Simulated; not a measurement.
# AlH3 (triplet): one geometry, many settings at a displaced geometry (v1)

What do other methods and options give for AlH3 (triplet) at this geometry, and how long do they take?

Program: an electronic-structure code, Gaussian basis. Level of theory: the settings change from run to run. These are calculated values, not measurements.

28 further runs of the same task are left out: 6 for a known fault of the program, 8 that didn't finish, 14 set aside as unsound or not needed.

**1. What is computed**

The geometry is a PBE0/def2-TZVP stationary point (not a proven minimum) with its atoms shifted at random (size 0.040 Å).

4 atoms, charge 0, spin multiplicity 3.

Atoms are counted from 1 here; the program's logs count them from 0.

Bond lengths: Al1–H2 1.609 Å, Al1–H3 1.795 Å, Al1–H4 1.838 Å. Angles: H2–Al1–H3 102.8°, H2–Al1–H4 101.0°, H3–Al1–H4 30.2°.

Geometry (Å):

```tsv
atom	x (Å)	y (Å)	z (Å)
Al1	0.0003	0.0742	-0.0926
H2	-0.0005	-1.3888	-0.7621
H3	0.4681	-0.2669	1.6062
H4	-0.4760	-0.3297	1.6360
```

**2. NEVPT2(4,3)/cc-pVDZ**

The input, in.yaml:

```yaml
crystal:
  periodic: [false, false, false]
  atoms:
    - {symbol: Al, position_ang: [0.000314, 0.074165, -0.092647]}
    - {symbol: H, position_ang: [-0.000519, -1.388800, -0.762149]}
    - {symbol: H, position_ang: [0.468095, -0.266854, 1.606210]}
    - {symbol: H, position_ang: [-0.475982, -0.329668, 1.636013]}
basis:
  gaussian: {orbitals: cc-pVDZ}
magnetization: {spin_polarized: false, initial_magnetization: 2}
correlation: {method: sc_nevpt2, electrons: outside_noble_gas, active_space: {window: {electrons: 4, orbitals: 3}}}
```

Command:

```console
$ dft run in.yaml --threads 1 --pin off --events-out ev --progress --plain --max-ram 2393MiB
```

The program printed:

```text
Functional definition: HF
  name "HF"
  cite "Fock, Z. Phys. 61, 126 (1930) doi:10.1007/BF01340294"
  parent pbe
  exchange = exact_x
  correlation = 0
310 factors; integrals over basis functions are off by at most 1.0e-3 eV
mean field evaluation 1: about -6625.9921 eV, gradient 8.0e0 eV
mean field evaluation 2: about -6625.9947 eV, gradient 8.0e0 eV
mean field evaluation 4: about -6626.8272 eV, gradient 6.5e-1 eV
mean field evaluation 8: about -6626.8375 eV, gradient 2.8e-3 eV
mean field -6626.83746449 eV, -243.5317849884 hartree, gradient 4.6e-6 eV, S^2 2.000000; 0 other end points of the search recorded, 0 dependent functions left out
reference -6626.83746449 eV, -243.5317849884 hartree; 9, 7 occupied and 24, 26 virtual orbitals, 310 factors
state -6626.83746449 eV, -243.5317849884 hartree
state -6626.83746449 eV, -243.5317849884 hartree; corrected -6628.65522849 eV, -243.5985865831 hartree
WARN: 1 active orbitals are nearly empty or full. The corrections depend on them more than the energy does, and are more stable in an active space without them
Total energy: -6628.65522849 eV, -243.5985865831 hartree
```

Run time: 0.27 s. Hardware: 1 thread of Arm Neoverse V2, shared host.

From the report: 9 determinants; active occupations 2.00, 1.00, 1.00. The report marks this result as in doubt.

**3. CCSDT(Q) on ROHF/6-31G***

in.yaml: that of step 2 with these lines changed.

```diff
@@ -8,4 +8,6 @@
 basis:
-  gaussian: {orbitals: cc-pVDZ}
+  gaussian: {orbitals: "6-31G*"}
 magnetization: {spin_polarized: false, initial_magnetization: 2}
-correlation: {method: sc_nevpt2, electrons: outside_noble_gas, active_space: {window: {electrons: 4, orbitals: 3}}}
+correlation: {method: ccsdt_q, electrons: outside_noble_gas}
+scf: {lower_state_search: full}
+output: {forces: true}
```

The command is unchanged.

The program printed, shortened:

```text
Functional definition: HF
  name "HF"
  cite "Fock, Z. Phys. 61, 126 (1930) doi:10.1007/BF01340294"
  parent pbe
[...]
455 factors; integrals over basis functions are off by at most 2.0e-7 eV
[...]
mean field -6626.18286406 eV, -243.5077288663 hartree, gradient 2.3e-6 eV, S^2 2.000000; 4 other end points of the search recorded, 0 dependent functions left out
[...]
5 core orbitals not correlated: weight in the atoms' cores, before any rotation towards them, 1.000 or more for the frozen orbitals, at most 0.000 for the correlated occupied ones
reference -6626.18286406 eV, -243.5077288663 hartree; 4, 2 occupied and 16, 18 virtual orbitals, 455 factors
second order -1.39087215 eV of doubles, -0.01425612 eV of singles
cycle   1  -1.76245974 eV  change   -3.6e-1 eV  update   5.7e-2
[...]
cycle  14  -2.00576776 eV  change    5.8e-8 eV  update   2.3e-7
perturbative correction -0.00036948 eV, -0.0000135781 hartree
[...]
Total energy: -6628.18900131 eV, -243.5814530502 hartree
Atom 0 at     0.000314     0.074165    -0.092647 Å, force    -0.101987    -0.108004    -0.141631 eV/Å
Atom 1 at    -0.000519    -1.388800    -0.762149 Å, force     0.029342     0.099894     0.004626 eV/Å
Atom 2 at     0.468095    -0.266854     1.606210 Å, force    -1.159272    -0.149496     0.217930 eV/Å
Atom 3 at    -0.475982    -0.329668     1.636013 Å, force     1.231918     0.157606    -0.080925 eV/Å
Dipole moment:     0.011281     0.080232     0.211746 e Å
```

Run time: 6.5 s. Hardware: 1 thread of Arm Neoverse V2, shared host.

From the report: correlation -2.0061 eV; T1 0.022; largest double amplitude 0.05.

**4. HF/def2-SVPD**

The input, in.yaml:

```yaml
crystal:
  periodic: [false, false, false]
  atoms:
    - {symbol: Al, position_ang: [0.000314, 0.074165, -0.092647]}
    - {symbol: H, position_ang: [-0.000519, -1.388800, -0.762149]}
    - {symbol: H, position_ang: [0.468095, -0.266854, 1.606210]}
    - {symbol: H, position_ang: [-0.475982, -0.329668, 1.636013]}
basis:
  gaussian: {orbitals: def2-SVPD, point_charges: [{charge: 1.00, position_ang: [4.478, 0.428, -0.248]}]}
magnetization: {spin_polarized: true, initial_magnetization: 2}
hamiltonian: {xc: hf}
scf: {lower_state_search: full}
output: {orbitals: {seedname: orbitals}}
```

The command is unchanged.

The program printed:

```text
Functional definition: HF
  name "HF"
  cite "Fock, Z. Phys. 61, 126 (1930) doi:10.1007/BF01340294"
  parent pbe
  exchange = exact_x
  correlation = 0
476 factors; their error is unknown
mean field evaluation 1: about -6623.7573 eV, gradient 7.2e0 eV
mean field evaluation 2: about -6624.5063 eV, gradient 2.8e0 eV
mean field evaluation 4: about -6624.7121 eV, gradient 4.7e-1 eV
mean field evaluation 8: about -6625.0489 eV, gradient 2.1e-1 eV
mean field evaluation 16: about -6603.7117 eV, gradient 2.3e1 eV
mean field evaluation 32: about -6619.1134 eV, gradient 1.4e1 eV
mean field -6625.04931418 eV, -243.4660716764 hartree, gradient 1.3e-5 eV, S^2 2.004449; 2 other end points of the search recorded, 0 dependent functions left out
reference -6625.04931418 eV, -243.4660716764 hartree; 9, 7 occupied and 39, 41 virtual orbitals, 476 factors
Total energy: -6625.04931418 eV, -243.4660716764 hartree
```

Run time: 0.27 s. Hardware: 1 thread of Arm Neoverse V2, shared host.

From the report: ⟨S²⟩ of the determinant 2.004 (pure triplet: 2.00).

**5. CASCI(2,3)/6-31G***

The input, in.yaml:

```yaml
crystal:
  periodic: [false, false, false]
  atoms:
    - {symbol: Al, position_ang: [0.000314, 0.074165, -0.092647]}
    - {symbol: H, position_ang: [-0.000519, -1.388800, -0.762149]}
    - {symbol: H, position_ang: [0.468095, -0.266854, 1.606210]}
    - {symbol: H, position_ang: [-0.475982, -0.329668, 1.636013]}
basis:
  gaussian: {orbitals: "6-31G*"}
magnetization: {spin_polarized: false, initial_magnetization: 2}
hamiltonian: {pseudopotentials: {relativity: scalar}}
correlation: {active_space: {window: {electrons: 2, orbitals: 3}, fixed_orbitals: true}}
```

Same command.

The program printed:

```text
Functional definition: HF
  name "HF"
  cite "Fock, Z. Phys. 61, 126 (1930) doi:10.1007/BF01340294"
  parent pbe
  exchange = exact_x
  correlation = 0
261 factors; integrals over basis functions are off by at most 7.0e-4 eV
mean field evaluation 1: about -6636.1780 eV, gradient 7.8e0 eV
mean field evaluation 2: about -6636.1809 eV, gradient 7.8e0 eV
mean field evaluation 4: about -6636.9482 eV, gradient 6.4e-1 eV
mean field evaluation 8: about -6636.9579 eV, gradient 2.4e-3 eV
mean field -6636.95786370 eV, -243.9037027994 hartree, gradient 2.2e-6 eV, S^2 2.000000; 0 other end points of the search recorded, 0 dependent functions left out
reference -6636.95786370 eV, -243.9037027994 hartree; 9, 7 occupied and 16, 18 virtual orbitals, 261 factors
state -6636.95786370 eV, -243.9037027994 hartree
Total energy: -6636.95786370 eV, -243.9037027994 hartree
Relativity: scalar
```

It took 0.09 s on 1 thread of Arm Neoverse V2, shared host.

From the report: 9 determinants; active occupations 1.00, 1.00, 0.00. With so small a space the active step adds no correlation: the energy is the mean field's.

**6. CCSD(T)/cc-pVDZ**

The input, in.yaml:

```yaml
crystal:
  periodic: [false, false, false]
  atoms:
    - {symbol: Al, position_ang: [0.000314, 0.074165, -0.092647]}
    - {symbol: H, position_ang: [-0.000519, -1.388800, -0.762149]}
    - {symbol: H, position_ang: [0.468095, -0.266854, 1.606210]}
    - {symbol: H, position_ang: [-0.475982, -0.329668, 1.636013]}
basis:
  gaussian: {orbitals: cc-pVDZ}
magnetization: {spin_polarized: true, initial_magnetization: 2}
hamiltonian: {xc: {name: PBE}}
correlation: {method: ccsd_t, electrons: all}
accuracy: high
```

Same command.

The program printed, shortened:

```text
Functional definition: PBE
  name "PBE"
  cite "Perdew, Burke & Ernzerhof, Phys. Rev. Lett. 77, 3865 (1996) doi:10.1103/PhysRevLett.77.3865"
  parent pbe
[...]
696 factors; integrals over basis functions are off by at most 3.1e-9 eV
[...]
mean field -6638.05973155 eV, -243.9441956959 hartree, gradient 1.5e-8 eV, S^2 2.001378; 0 other end points of the search recorded, 0 dependent functions left out
reference -6626.58491768 eV, -243.5225040641 hartree; 9, 7 occupied and 24, 26 virtual orbitals, 696 factors
second order -2.21040168 eV of doubles, -0.20150945 eV of singles
cycle   1  -2.79841453 eV  change   -3.9e-1 eV  update   4.9e-2
[...]
cycle  21  -2.95339434 eV  change   1.2e-10 eV  update  8.7e-10
perturbative correction -0.05760231 eV, -0.0021168460 hartree
Total energy: -6629.59591433 eV, -243.6331561502 hartree
```

It took 3.2 s on 1 thread of Arm Neoverse V2, shared host.

From the report: ⟨S²⟩ of the determinant 2.001 (pure triplet: 2.00); correlation -3.0110 eV; T1 0.016; largest double amplitude 0.04. The orbitals are Kohn-Sham ones, so correlation energy and T1 don't compare with those on Hartree-Fock orbitals.

**7. HF/def2-SVP**

The input, in.yaml:

```yaml
crystal:
  periodic: [false, false, false]
  atoms:
    - {symbol: Al, position_ang: [0.000314, 0.074165, -0.092647]}
    - {symbol: H, position_ang: [-0.000519, -1.388800, -0.762149]}
    - {symbol: H, position_ang: [0.468095, -0.266854, 1.606210]}
    - {symbol: H, position_ang: [-0.475982, -0.329668, 1.636013]}
basis:
  gaussian: {orbitals: def2-SVP}
magnetization: {spin_polarized: false, initial_magnetization: 2}
hamiltonian: {xc: hf}
scf: {lower_state_search: light}
output: {forces: true, orbitals: {seedname: orbitals}}
```

Same command.

The program printed, shortened:

```text
Functional definition: HF
  name "HF"
  cite "Fock, Z. Phys. 61, 126 (1930) doi:10.1007/BF01340294"
  parent pbe
[...]
316 factors; integrals over basis functions are off by at most 1.1e-3 eV
[...]
mean field -6624.68739152 eV, -243.4527712639 hartree, gradient 8.8e-6 eV, S^2 2.000000; 0 other end points of the search recorded, 0 dependent functions left out
[...]
reference -6624.68739152 eV, -243.4527712639 hartree; 9, 7 occupied and 24, 26 virtual orbitals, 316 factors
Total energy: -6624.68739152 eV, -243.4527712639 hartree
Atom 0 at     0.000314     0.074165    -0.092647 Å, force    -0.110789    -0.510135    -0.101620 eV/Å
Atom 1 at    -0.000519    -1.388800    -0.762149 Å, force     0.030431     0.423397     0.093950 eV/Å
Atom 2 at     0.468095    -0.266854     1.606210 Å, force    -1.515688    -0.138242     0.177361 eV/Å
Atom 3 at    -0.475982    -0.329668     1.636013 Å, force     1.596046     0.224980    -0.169690 eV/Å
Dipole moment:     0.011093     0.174176     0.179342 e Å
```

Wall time 0.12 s (1 thread of Arm Neoverse V2, shared host).

**8. MRCISD+Q(relaxed)(4,3)/6-31G**

in.yaml: that of step 7 with these lines changed.

```diff
@@ -8,6 +8,5 @@
 basis:
-  gaussian: {orbitals: def2-SVP}
+  gaussian: {orbitals: 6-31G}
 magnetization: {spin_polarized: false, initial_magnetization: 2}
-hamiltonian: {xc: hf}
+correlation: {method: fic_mrcisd_q_relaxed, electrons: outside_noble_gas, active_space: {window: {electrons: 4, orbitals: 3}}}
 scf: {lower_state_search: light}
-output: {forces: true, orbitals: {seedname: orbitals}}
```

Launched as before.

The program printed, shortened:

```text
Functional definition: HF
  name "HF"
  cite "Fock, Z. Phys. 61, 126 (1930) doi:10.1007/BF01340294"
  parent pbe
[...]
234 factors; integrals over basis functions are off by at most 7.7e-4 eV
[...]
mean field -6625.63985573 eV, -243.4877736780 hartree, gradient 2.0e-6 eV, S^2 2.000000; 0 other end points of the search recorded, 0 dependent functions left out
reference -6625.63985573 eV, -243.4877736780 hartree; 9, 7 occupied and 10, 12 virtual orbitals, 234 factors
state -6625.63985573 eV, -243.4877736780 hartree
contracted CI cycle   1: correlation 0.00000000 eV, 0.0000000000 hartree, residual 7.95e0 eV
contracted CI cycle   2: correlation -1.49184550 eV, -0.0548243108 hartree, residual 1.54e0 eV
contracted CI cycle   3: correlation -1.56464134 eV, -0.0574995086 hartree, residual 4.16e-1 eV
contracted CI cycle   4: correlation -1.56988128 eV, -0.0576920730 hartree, residual 1.17e-1 eV
contracted CI cycle   5: correlation -1.57037066 eV, -0.0577100573 hartree, residual 3.28e-2 eV
contracted CI cycle   6: correlation -1.57040994 eV, -0.0577115007 hartree, residual 1.07e-2 eV
contracted CI cycle   7: correlation -1.57041437 eV, -0.0577116638 hartree, residual 3.61e-3 eV
contracted CI cycle   8: correlation -1.57041483 eV, -0.0577116804 hartree, residual 1.02e-3 eV
state -6625.63985573 eV, -243.4877736780 hartree; corrected -6627.29084389 eV, -243.5484463737 hartree
WARN: 1 active orbitals are nearly empty or full. The corrections depend on them more than the energy does, and are more stable in an active space without them
Total energy: -6627.29084389 eV, -243.5484463737 hartree
```

Wall time 0.24 s (1 thread of Arm Neoverse V2, shared host).

From the report: 9 determinants; active occupations 2.00, 1.00, 1.00. The report marks this result as in doubt.

**9. MRCISD+Q(2,3)/def2-mTZVP**

The input, in.yaml:

```yaml
crystal:
  periodic: [false, false, false]
  atoms:
    - {symbol: Al, position_ang: [0.000314, 0.074165, -0.092647]}
    - {symbol: H, position_ang: [-0.000519, -1.388800, -0.762149]}
    - {symbol: H, position_ang: [0.468095, -0.266854, 1.606210]}
    - {symbol: H, position_ang: [-0.475982, -0.329668, 1.636013]}
basis:
  gaussian: {orbitals: def2-mTZVP}
magnetization: {spin_polarized: false, initial_magnetization: 2}
hamiltonian: {pseudopotentials: {relativity: scalar}}
correlation: {method: fic_mrcisd_q, electrons: outside_noble_gas, active_space: {window: {electrons: 2, orbitals: 3}}}
```

Launched as before.

The program printed, shortened:

```text
Functional definition: HF
  name "HF"
  cite "Fock, Z. Phys. 61, 126 (1930) doi:10.1007/BF01340294"
  parent pbe
[...]
302 factors; integrals over basis functions are off by at most 8.8e-4 eV
[...]
mean field -6637.39594520 eV, -243.9198019976 hartree, gradient 6.8e-6 eV, S^2 2.000000; 0 other end points of the search recorded, 0 dependent functions left out
reference -6637.39594520 eV, -243.9198019976 hartree; 9, 7 occupied and 22, 24 virtual orbitals, 302 factors
state -6637.39594520 eV, -243.9198019976 hartree
contracted CI cycle   1: correlation 0.00000000 eV, 0.0000000000 hartree, residual 9.26e0 eV
contracted CI cycle   2: correlation -1.74653678 eV, -0.0641840429 hartree, residual 1.98e0 eV
contracted CI cycle   3: correlation -1.82586337 eV, -0.0670992413 hartree, residual 4.77e-1 eV
contracted CI cycle   4: correlation -1.83155299 eV, -0.0673083309 hartree, residual 1.63e-1 eV
contracted CI cycle   5: correlation -1.83223707 eV, -0.0673334702 hartree, residual 6.15e-2 eV
contracted CI cycle   6: correlation -1.83233646 eV, -0.0673371228 hartree, residual 2.25e-2 eV
contracted CI cycle   7: correlation -1.83234647 eV, -0.0673374907 hartree, residual 7.88e-3 eV
contracted CI cycle   8: correlation -1.83234745 eV, -0.0673375268 hartree, residual 2.12e-3 eV
contracted CI cycle   9: correlation -1.83234754 eV, -0.0673375303 hartree, residual 6.23e-4 eV
state -6637.39594520 eV, -243.9198019976 hartree; corrected -6639.33413133 eV, -243.9910290242 hartree
WARN: 1 active orbitals are nearly empty or full. The corrections depend on them more than the energy does, and are more stable in an active space without them
Total energy: -6639.33413133 eV, -243.9910290242 hartree
Relativity: scalar
```

Wall time 0.36 s (1 thread of Arm Neoverse V2, shared host).

From the report: 9 determinants; active occupations 1.00, 1.00, 0.00. The report marks this result as in doubt.

**10. CCSDT(Q)/B on UHF/6-31G**

The input, in.yaml:

```yaml
crystal:
  periodic: [false, false, false]
  atoms:
    - {symbol: Al, position_ang: [0.000314, 0.074165, -0.092647]}
    - {symbol: H, position_ang: [-0.000519, -1.388800, -0.762149]}
    - {symbol: H, position_ang: [0.468095, -0.266854, 1.606210]}
    - {symbol: H, position_ang: [-0.475982, -0.329668, 1.636013]}
basis:
  gaussian: {orbitals: 6-31G}
magnetization: {spin_polarized: true, initial_magnetization: 2}
correlation: {method: ccsdt_q_b, electrons: all}
scf: {lower_state_search: off}
output: {forces: true}
```

Same command.

The program printed:

```text
Functional definition: HF
  name "HF"
  cite "Fock, Z. Phys. 61, 126 (1930) doi:10.1007/BF01340294"
  parent pbe
  exchange = exact_x
  correlation = 0
these checks for a lower state are left out or cut short: starts, cluster_reference, orbital_swaps, neighbouring_geometries, increment
407 factors; integrals over basis functions are off by at most 1.1e-7 eV
mean field evaluation 1: about -6624.9204 eV, gradient 5.9e0 eV
mean field evaluation 2: about -6624.9264 eV, gradient 5.9e0 eV
mean field evaluation 4: about -6625.6072 eV, gradient 9.0e-1 eV
mean field evaluation 8: about -6625.6503 eV, gradient 3.4e-3 eV
mean field -6625.65030454 eV, -243.4881576646 hartree, gradient 1.8e-6 eV, S^2 2.001278; 0 other end points of the search recorded, 0 dependent functions left out
reference -6625.65030454 eV, -243.4881576646 hartree; 9, 7 occupied and 10, 12 virtual orbitals, 407 factors
second order -1.17759921 eV of doubles, -0.00000000 eV of singles
cycle   1  -1.49212972 eV  change   -3.1e-1 eV  update   5.4e-2
cycle   2  -1.69684540 eV  change   -2.0e-1 eV  update   2.6e-2
cycle   3  -1.70679797 eV  change   -1.0e-2 eV  update   7.4e-3
cycle   4  -1.71139540 eV  change   -4.6e-3 eV  update   3.2e-3
cycle   5  -1.71107357 eV  change    3.2e-4 eV  update   1.5e-3
cycle   6  -1.71100775 eV  change    6.6e-5 eV  update   4.6e-4
cycle   7  -1.71124059 eV  change   -2.3e-4 eV  update   1.6e-4
cycle   8  -1.71119792 eV  change    4.3e-5 eV  update   7.4e-5
cycle   9  -1.71116124 eV  change    3.7e-5 eV  update   2.9e-5
cycle  10  -1.71117541 eV  change   -1.4e-5 eV  update   9.4e-6
cycle  11  -1.71117681 eV  change   -1.4e-6 eV  update   3.2e-6
cycle  12  -1.71117701 eV  change   -2.1e-7 eV  update   1.3e-6
perturbative correction -0.00024880 eV, -0.0000091431 hartree
the calculation of the forces begins
Total energy: -6627.36173035 eV, -243.5510514031 hartree
Atom 0 at     0.000314     0.074165    -0.092647 Å, force    -0.099697     0.369332    -0.769855 eV/Å
Atom 1 at    -0.000519    -1.388800    -0.762149 Å, force     0.028446    -0.196104    -0.106568 eV/Å
Atom 2 at     0.468095    -0.266854     1.606210 Å, force    -1.274619    -0.246933     0.592600 eV/Å
Atom 3 at    -0.475982    -0.329668     1.636013 Å, force     1.345870     0.073706     0.283823 eV/Å
Dipole moment:     0.010668     0.117626     0.184460 e Å
Checks for a lower state left out: starts, cluster_reference, orbital_swaps, neighbouring_geometries, increment
```

It took 33 s on 1 thread of Arm Neoverse V2, shared host; peak memory 0.65 GiB.

From the report: ⟨S²⟩ of the determinant 2.001 (pure triplet: 2.00); correlation -1.7114 eV; T1 0.008; largest double amplitude 0.05.

**11. All runs side by side**

 † marks a result that the program doubts.

```tsv
level	correlated	functions	energy (eV)	time
NEVPT2(4,3)/cc-pVDZ †	outside noble gas	33	-6628.6552	0.27 s
CCSDT(Q) on ROHF/6-31G*	outside noble gas	25	-6628.1890	6.5 s
HF/def2-SVPD (beside a point charge)		48	-6625.0493	0.27 s
CASCI(2,3)/6-31G* (relativity set)		25	-6636.9579	0.09 s
CCSD(T)/cc-pVDZ (on PBE orbitals)	all	33	-6629.5959	3.2 s
HF/def2-SVP		33	-6624.6874	0.12 s
MRCISD+Q(relaxed)(4,3)/6-31G †	outside noble gas	19	-6627.2908	0.24 s
MRCISD+Q(2,3)/def2-mTZVP (relativity set) †	outside noble gas	31	-6639.3341	0.36 s
CCSDT(Q)/B on UHF/6-31G	all	19	-6627.3617	33 s
```

**12. Outcome**

| quantity | value |
| --- | --- |
| runs | 9 |
| quickest | CASCI(2,3)/6-31G* (relativity set), 0.09 s |
| slowest | CCSDT(Q)/B on UHF/6-31G, 33 s |

Total energies in different bases, with other cores or another treatment of relativity can't be set against each other. CCSDT(Q)/B on UHF/6-31G took 361 times as long as CASCI(2,3)/6-31G* (relativity set); the jobs differ in more than the method.
